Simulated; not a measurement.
# AlBHS (sextet): correlated methods under varied settings

What do other methods and options give for AlBHS (sextet) at this geometry, and how long do they take?

The runs use an electronic-structure code, Gaussian basis; the settings change from run to run.

17 further runs of the same task are left out: 5 that didn't finish, 12 set aside as unsound or not needed. Runs told in other sessions of the task aren't counted.

### Step 1. The geometry

The geometry is a PBE0/def2-TZVP stationary point (not a proven minimum) of the parent state, kept for this charge and spin.

4 atoms, charge 0, spin multiplicity 6.

Atoms are counted from 1 here; the program's logs count them from 0.

Bond lengths: Al1–S2 2.322 Å, Al1–B3 2.086 Å, S2–B3 1.759 Å, B3–H4 1.184 Å. Angles: S2–Al1–B3 46.7°, Al1–S2–B3 59.6°, Al1–B3–S2 73.8°, Al1–B3–H4 142.4°, S2–B3–H4 143.8°.

### Step 2. MP2 on UHF/cc-pVDZ

The input, in.yaml:

```yaml
crystal:
  periodic: [false, false, false]
  atoms:
    - {symbol: Al, position_ang: [0.000000, 0.182013, 1.306388]}
    - {symbol: S, position_ang: [0.000000, 0.338637, -1.010374]}
    - {symbol: B, position_ang: [0.000000, -1.234666, -0.224295]}
    - {symbol: H, position_ang: [0.000000, -2.402343, -0.422520]}
basis:
  gaussian: {orbitals: cc-pVDZ, point_charges: [{charge: 1.00, position_ang: [2.851, 0.822, -0.677]}]}
magnetization: {spin_polarized: true, initial_magnetization: 5}
correlation: {method: mp2, electrons: outside_noble_gas}
```

The run is started by

```console
$ dft run in.yaml --threads 1 --pin off --events-out ev --progress --plain --max-ram 2393MiB
```

What it wrote:

```text
Functional definition: HF
  name "HF"
  cite "Fock, Z. Phys. 61, 126 (1930) doi:10.1007/BF01340294"
  parent pbe
  exchange = exact_x
  correlation = 0
549 factors; integrals over basis functions are off by at most 1.1e-3 eV
mean field evaluation 1: about -18079.7575 eV, gradient 1.3e1 eV
mean field evaluation 2: about -18079.8761 eV, gradient 1.3e1 eV
mean field evaluation 4: about -18082.1003 eV, gradient 2.7e0 eV
mean field evaluation 8: about -18082.4145 eV, gradient 4.2e-1 eV
mean field evaluation 16: about -18082.4323 eV, gradient 9.9e-6 eV
mean field -18082.43229051 eV, -664.5171299634 hartree, gradient 9.9e-6 eV, S^2 8.772970; 4 other end points of the search recorded, 0 dependent functions left out
11 core orbitals not correlated: weight in the atoms' cores, before any rotation towards them, 1.000 or more for the frozen orbitals, at most 0.000 for the correlated occupied ones
reference -18082.43229051 eV, -664.5171299634 hartree; 9, 4 occupied and 35, 40 virtual orbitals, 549 factors
second order -5.30090406 eV of doubles, -0.00000000 eV of singles
Total energy: -18087.73319457 eV, -664.7119345945 hartree
```

Wall time 0.9 s (1 thread of Intel Xeon at 2.60GHz, shared host).

From the report: ⟨S²⟩ of the determinant 8.773 (pure sextet: 8.75).

### Step 3. MP2 on ROHF/cc-pVDZ

The input, in.yaml:

```yaml
crystal:
  periodic: [false, false, false]
  atoms:
    - {symbol: Al, position_ang: [0.000000, 0.182013, 1.306388]}
    - {symbol: S, position_ang: [0.000000, 0.338637, -1.010374]}
    - {symbol: B, position_ang: [0.000000, -1.234666, -0.224295]}
    - {symbol: H, position_ang: [0.000000, -2.402343, -0.422520]}
basis:
  gaussian: {orbitals: cc-pVDZ}
magnetization: {spin_polarized: false, initial_magnetization: 5}
hamiltonian: {pseudopotentials: {relativity: none}}
correlation: {method: mp2, electrons: valence}
accuracy: high
```

The command is unchanged.

What it wrote (excerpt; [...] marks lines left out):

```text
Functional definition: HF
  name "HF"
  cite "Fock, Z. Phys. 61, 126 (1930) doi:10.1007/BF01340294"
  parent pbe
[...]
1198 factors; integrals over basis functions are off by at most 3.7e-9 eV
[...]
mean field -18081.99468403 eV, -664.5010482218 hartree, gradient 2.8e-8 eV, S^2 8.750000; 7 other end points of the search recorded, 0 dependent functions left out
11 core orbitals not correlated: weight in the atoms' cores, before any rotation towards them, 1.000 or more for the frozen orbitals, at most 0.000 for the correlated occupied ones
reference -18081.99468403 eV, -664.5010482218 hartree; 9, 4 occupied and 35, 40 virtual orbitals, 1198 factors
second order -5.41486048 eV of doubles, -0.13123103 eV of singles
Total energy: -18087.54077553 eV, -664.7048633252 hartree
```

Wall time 3.2 s (1 thread of Intel Xeon at 2.60GHz, shared host).

### Step 4. CCSD(T) on UHF/6-31G

The input, in.yaml:

```yaml
crystal:
  periodic: [false, false, false]
  atoms:
    - {symbol: Al, position_ang: [0.000000, 0.182013, 1.306388]}
    - {symbol: S, position_ang: [0.000000, 0.338637, -1.010374]}
    - {symbol: B, position_ang: [0.000000, -1.234666, -0.224295]}
    - {symbol: H, position_ang: [0.000000, -2.402343, -0.422520]}
basis:
  gaussian: {orbitals: 6-31G}
magnetization: {spin_polarized: true, initial_magnetization: 5}
correlation: {method: ccsd_t, electrons: outside_noble_gas}
```

Same command.

What it wrote (excerpt; [...] marks lines left out):

```text
Functional definition: HF
  name "HF"
  cite "Fock, Z. Phys. 61, 126 (1930) doi:10.1007/BF01340294"
  parent pbe
[...]
436 factors; integrals over basis functions are off by at most 2.4e-4 eV
[...]
mean field -18079.35436917 eV, -664.4040184403 hartree, gradient 7.5e-6 eV, S^2 8.768411; 8 other end points of the search recorded, 0 dependent functions left out
determinant -18079.35436917 eV, -664.4040184403 hartree, with singles and doubles -18082.25043646 eV, -664.5104469503 hartree
determinant -18078.27750967 eV, -664.3644445837 hartree, with singles and doubles -18081.34842035 eV, -664.4772984696 hartree
determinant -18077.92556100 eV, -664.3515107086 hartree, with singles and doubles -18080.83263381 eV, -664.4583436638 hartree
determinant -18077.02599440 eV, -664.3184522460 hartree, with singles and doubles -18080.16461983 eV, -664.4337946029 hartree
determinant -18076.57709808 eV, -664.3019556105 hartree, with singles and doubles -18079.52662505 eV, -664.4103487275 hartree
11 core orbitals not correlated: weight in the atoms' cores, before any rotation towards them, 1.000 or more for the frozen orbitals, at most 0.000 for the correlated occupied ones
reference -18079.35436917 eV, -664.4040184403 hartree; 9, 4 occupied and 17, 22 virtual orbitals, 436 factors
second order -2.26076976 eV of doubles, -0.00000000 eV of singles
cycle   1  -2.89612759 eV  change   -6.0e-5 eV  update   9.0e-4
[...]
cycle   9  -2.89641898 eV  change    2.5e-6 eV  update   2.2e-6
perturbative correction -0.07282751 eV, -0.0026763615 hartree
Total energy: -18082.32361565 eV, -664.5131362360 hartree
```

Wall time 2 s (1 thread of Intel Xeon at 2.60GHz, shared host).

From the report: ⟨S²⟩ of the determinant 8.768 (pure sextet: 8.75); correlation -2.9692 eV; T1 0.019; largest double amplitude 0.03.

### Step 5. HF (UHF)/def2-SVP

in.yaml, as its differences from that of step 4:

```diff
@@ -8,4 +8,5 @@
 basis:
-  gaussian: {orbitals: 6-31G}
+  gaussian: {orbitals: def2-SVP}
 magnetization: {spin_polarized: true, initial_magnetization: 5}
-correlation: {method: ccsd_t, electrons: outside_noble_gas}
+hamiltonian: {xc: hf}
+output: {orbitals: {seedname: orbitals}}
```

Launched as before.

What it wrote:

```text
Functional definition: HF
  name "HF"
  cite "Fock, Z. Phys. 61, 126 (1930) doi:10.1007/BF01340294"
  parent pbe
  exchange = exact_x
  correlation = 0
514 factors; integrals over basis functions are off by at most 1.1e-3 eV
mean field evaluation 1: about -18073.1039 eV, gradient 1.4e1 eV
mean field evaluation 2: about -18073.1797 eV, gradient 1.4e1 eV
mean field evaluation 4: about -18075.7147 eV, gradient 2.8e0 eV
mean field evaluation 8: about -18075.9927 eV, gradient 2.9e-1 eV
mean field evaluation 16: about -18075.2478 eV, gradient 3.6e0 eV
mean field evaluation 32: about -18073.0914 eV, gradient 1.1e1 eV
mean field -18075.99578672 eV, -664.2805928119 hartree, gradient 1.1e-5 eV, S^2 8.773696; 0 other end points of the search recorded, 0 dependent functions left out
reference -18075.99578672 eV, -664.2805928119 hartree; 20, 15 occupied and 35, 40 virtual orbitals, 514 factors
Total energy: -18075.99578672 eV, -664.2805928119 hartree
```

It took 0.84 s on 1 thread of Intel Xeon at 2.60GHz, shared host.

From the report: ⟨S²⟩ of the determinant 8.774 (pure sextet: 8.75).

### Step 6. CCSD(T) on ROHF/cc-pVDZ

in.yaml, as its differences from that of step 5:

```diff
@@ -8,5 +8,4 @@
 basis:
-  gaussian: {orbitals: def2-SVP}
-magnetization: {spin_polarized: true, initial_magnetization: 5}
-hamiltonian: {xc: hf}
-output: {orbitals: {seedname: orbitals}}
+  gaussian: {orbitals: cc-pVDZ}
+magnetization: {spin_polarized: false, initial_magnetization: 5}
+correlation: {method: ccsd_t, electrons: valence}
```

Same command.

What it wrote (excerpt; [...] marks lines left out):

```text
Functional definition: HF
  name "HF"
  cite "Fock, Z. Phys. 61, 126 (1930) doi:10.1007/BF01340294"
  parent pbe
[...]
549 factors; integrals over basis functions are off by at most 1.1e-3 eV
[...]
mean field -18081.99457387 eV, -664.5010441734 hartree, gradient 1.9e-6 eV, S^2 8.750000; 10 other end points of the search recorded, 0 dependent functions left out
[...]
determinant -18081.99457387 eV, -664.5010441734 hartree, with singles and doubles -18088.46522115 eV, -664.7388360751 hartree
determinant -18080.95747527 eV, -664.4629315031 hartree, with singles and doubles -18087.51231555 eV, -664.7038174402 hartree
determinant -18080.62808900 eV, -664.4508267808 hartree, with singles and doubles -18087.14455716 eV, -664.6903025687 hartree
determinant -18079.82231419 eV, -664.4212151027 hartree, with singles and doubles -18086.40018453 eV, -664.6629473791 hartree
determinant -18078.85209024 eV, -664.3855600304 hartree, with singles and doubles -18085.48778420 eV, -664.6294172853 hartree
11 core orbitals not correlated: weight in the atoms' cores, before any rotation towards them, 1.000 or more for the frozen orbitals, at most 0.000 for the correlated occupied ones
reference -18081.99457387 eV, -664.5010441734 hartree; 9, 4 occupied and 35, 40 virtual orbitals, 549 factors
second order -5.41485943 eV of doubles, -0.13123181 eV of singles
cycle   1  -6.47077471 eV  change   -1.3e-4 eV  update   9.7e-4
[...]
cycle   7  -6.47111037 eV  change    3.5e-6 eV  update   4.2e-6
perturbative correction -0.20580271 eV, -0.0075631101 hartree
Total energy: -18088.67148695 eV, -664.7464162035 hartree
```

Run time: 7 s. Hardware: 1 thread of Intel Xeon at 2.60GHz, shared host.

From the report: correlation -6.6769 eV; T1 0.027; largest double amplitude 0.03.

### Step 7. MP2 on ROHF/cc-pVDZ

in.yaml, as its differences from that of step 6:

```diff
@@ -10,2 +10,3 @@
 magnetization: {spin_polarized: false, initial_magnetization: 5}
-correlation: {method: ccsd_t, electrons: valence}
+correlation: {method: mp2, electrons: outside_noble_gas}
+output: {forces: true}
```

The command is unchanged.

What it wrote (excerpt; [...] marks lines left out):

```text
Functional definition: HF
  name "HF"
  cite "Fock, Z. Phys. 61, 126 (1930) doi:10.1007/BF01340294"
  parent pbe
[...]
549 factors; integrals over basis functions are off by at most 1.1e-3 eV
[...]
mean field -18081.99457387 eV, -664.5010441734 hartree, gradient 1.9e-6 eV, S^2 8.750000; 7 other end points of the search recorded, 0 dependent functions left out
[...]
11 core orbitals not correlated: weight in the atoms' cores, before any rotation towards them, 1.000 or more for the frozen orbitals, at most 0.000 for the correlated occupied ones
reference -18081.99457387 eV, -664.5010441734 hartree; 9, 4 occupied and 35, 40 virtual orbitals, 549 factors
second order -5.41485943 eV of doubles, -0.13123181 eV of singles
[...]
Total energy: -18087.54066511 eV, -664.7048592674 hartree
Atom 0 at     0.000000     0.182013     1.306388 Å, force    -0.000000     1.233269     2.340940 eV/Å
Atom 1 at     0.000000     0.338637    -1.010374 Å, force     0.000000     2.944113    -2.470185 eV/Å
Atom 2 at     0.000000    -1.234666    -0.224295 Å, force    -0.000000    -4.053294     0.273141 eV/Å
Atom 3 at     0.000000    -2.402343    -0.422520 Å, force     0.000000    -0.124087    -0.143896 eV/Å
Dipole moment:     0.000000     0.211816    -0.183282 e Å
```

Run time: 2.8 s. Hardware: 1 thread of Intel Xeon at 2.60GHz, shared host.

### Step 8. MP2 on ROHF/6-31G*

in.yaml, as its differences from that of step 7:

```diff
@@ -8,5 +8,5 @@
 basis:
-  gaussian: {orbitals: cc-pVDZ}
+  gaussian: {orbitals: "6-31G*"}
 magnetization: {spin_polarized: false, initial_magnetization: 5}
-correlation: {method: mp2, electrons: outside_noble_gas}
+correlation: {method: mp2, electrons: valence}
 output: {forces: true}
```

Launched as before.

What it wrote (excerpt; [...] marks lines left out):

```text
Functional definition: HF
  name "HF"
  cite "Fock, Z. Phys. 61, 126 (1930) doi:10.1007/BF01340294"
  parent pbe
[...]
504 factors; integrals over basis functions are off by at most 7.7e-4 eV
[...]
mean field -18080.98857544 eV, -664.4640744133 hartree, gradient 9.5e-6 eV, S^2 8.750000; 7 other end points of the search recorded, 0 dependent functions left out
[...]
11 core orbitals not correlated: weight in the atoms' cores, before any rotation towards them, 1.000 or more for the frozen orbitals, at most 0.000 for the correlated occupied ones
reference -18080.98857544 eV, -664.4640744133 hartree; 9, 4 occupied and 35, 40 virtual orbitals, 504 factors
second order -5.06549712 eV of doubles, -0.13142981 eV of singles
[...]
Total energy: -18086.18550237 eV, -664.6550579553 hartree
Atom 0 at     0.000000     0.182013     1.306388 Å, force    -0.000000     1.113004     1.846385 eV/Å
Atom 1 at     0.000000     0.338637    -1.010374 Å, force     0.000000     2.412231    -1.878127 eV/Å
Atom 2 at     0.000000    -1.234666    -0.224295 Å, force    -0.000000    -3.708835     0.126104 eV/Å
Atom 3 at     0.000000    -2.402343    -0.422520 Å, force     0.000000     0.183601    -0.094362 eV/Å
Dipole moment:     0.000000     0.206815    -0.171634 e Å
```

Wall time 2.7 s (1 thread of Intel Xeon at 2.60GHz, shared host).

### Step 9. HF (ROHF)/cc-pVDZ

in.yaml, as its differences from that of step 8:

```diff
@@ -8,5 +8,5 @@
 basis:
-  gaussian: {orbitals: "6-31G*"}
+  gaussian: {orbitals: cc-pVDZ}
 magnetization: {spin_polarized: false, initial_magnetization: 5}
-correlation: {method: mp2, electrons: valence}
-output: {forces: true}
+hamiltonian: {xc: hf}
+output: {orbitals: {seedname: orbitals}}
```

Launched as before.

What it wrote:

```text
Functional definition: HF
  name "HF"
  cite "Fock, Z. Phys. 61, 126 (1930) doi:10.1007/BF01340294"
  parent pbe
  exchange = exact_x
  correlation = 0
549 factors; integrals over basis functions are off by at most 1.1e-3 eV
mean field evaluation 1: about -18079.5552 eV, gradient 1.6e1 eV
mean field evaluation 2: about -18079.6432 eV, gradient 1.6e1 eV
mean field evaluation 4: about -18081.8453 eV, gradient 2.1e0 eV
mean field evaluation 8: about -18081.9902 eV, gradient 4.3e-1 eV
mean field evaluation 16: about -18079.8597 eV, gradient 8.9e0 eV
mean field evaluation 32: about -18079.4199 eV, gradient 1.0e1 eV
mean field evaluation 64: about -18080.9575 eV, gradient 1.9e-2 eV
mean field -18081.99457387 eV, -664.5010441734 hartree, gradient 5.1e-5 eV, S^2 8.750000; 0 other end points of the search recorded, 0 dependent functions left out
reference -18081.99457387 eV, -664.5010441734 hartree; 20, 15 occupied and 35, 40 virtual orbitals, 549 factors
Total energy: -18081.99457387 eV, -664.5010441734 hartree
```

Run time: 1 s. Hardware: 1 thread of Intel Xeon at 2.60GHz, shared host.

### Step 10. CCSD(T) on ROHF/STO-3G

in.yaml, as its differences from that of step 9:

```diff
@@ -8,5 +8,5 @@
 basis:
-  gaussian: {orbitals: cc-pVDZ}
+  gaussian: {orbitals: STO-3G}
 magnetization: {spin_polarized: false, initial_magnetization: 5}
-hamiltonian: {xc: hf}
-output: {orbitals: {seedname: orbitals}}
+correlation: {method: ccsd_t, electrons: all}
+scf: {omitted_lower_state_checks: [cluster_reference]}
```

The command is unchanged.

What it wrote (excerpt; [...] marks lines left out):

```text
Functional definition: HF
  name "HF"
  cite "Fock, Z. Phys. 61, 126 (1930) doi:10.1007/BF01340294"
  parent pbe
[...]
270 factors; integrals over basis functions are off by at most 1.2e-4 eV
[...]
mean field -17873.18392871 eV, -656.8273945007 hartree, gradient 3.0e-6 eV, S^2 8.750000; 5 other end points of the search recorded, 0 dependent functions left out
reference -17873.18392871 eV, -656.8273945007 hartree; 20, 15 occupied and 4, 9 virtual orbitals, 270 factors
second order -1.25439039 eV of doubles, -0.06378962 eV of singles
cycle   1  -1.62435239 eV  change   -3.0e-1 eV  update   5.9e-2
[...]
cycle  10  -1.86755334 eV  change   -3.4e-5 eV  update   3.9e-5
perturbative correction -0.03458783 eV, -0.0012710793 hartree
Total energy: -17875.08606988 eV, -656.8972968995 hartree
Checks for a lower state left out: cluster_reference
```

It took 0.66 s on 1 thread of Intel Xeon at 2.60GHz, shared host.

From the report: correlation -1.9021 eV; T1 0.012; largest double amplitude 0.05.

### Step 11. The runs in one table

Where basis and cores are those of an earlier UCCSDT(Q)/cc-pVDZ run (-18088.7217 eV), and the records show the same count of frozen orbitals and kind of state, the miss against it is given; a blank cell means that this couldn't be shown.

```csv
level,correlated,functions,energy (eV),from UCCSDT(Q) (meV),time
MP2 on UHF/cc-pVDZ (beside a point charge),outside noble gas,55,-18087.7332,,0.9 s
MP2 on ROHF/cc-pVDZ,valence,55,-18087.5408,,3.2 s
CCSD(T) on UHF/6-31G,outside noble gas,37,-18082.3236,,2 s
HF (UHF)/def2-SVP,,55,-18075.9958,,0.84 s
CCSD(T) on ROHF/cc-pVDZ,valence,55,-18088.6715,50.2,7 s
MP2 on ROHF/cc-pVDZ,outside noble gas,55,-18087.5407,1181.0,2.8 s
MP2 on ROHF/6-31G*,valence,55,-18086.1855,,2.7 s
HF (ROHF)/cc-pVDZ,,55,-18081.9946,6727.1,1 s
CCSD(T) on ROHF/STO-3G,all,24,-17875.0861,,0.66 s
```

### Step 12. What came out

| quantity | value |
| --- | --- |
| runs | 9 |
| quickest | CCSD(T) on ROHF/STO-3G, 0.66 s |
| slowest | CCSD(T) on ROHF/cc-pVDZ, 7 s |

**Reading.** Total energies in different bases, with other cores or another treatment of relativity can't be set against each other. CCSD(T) on ROHF/cc-pVDZ took 11 times as long as CCSD(T) on ROHF/STO-3G; the jobs differ in more than the method. Among the correlated runs with a miss given, it spans +50 to +1181 meV. Hartree-Fock, CASSCF and CASCI lack dynamic correlation by design.
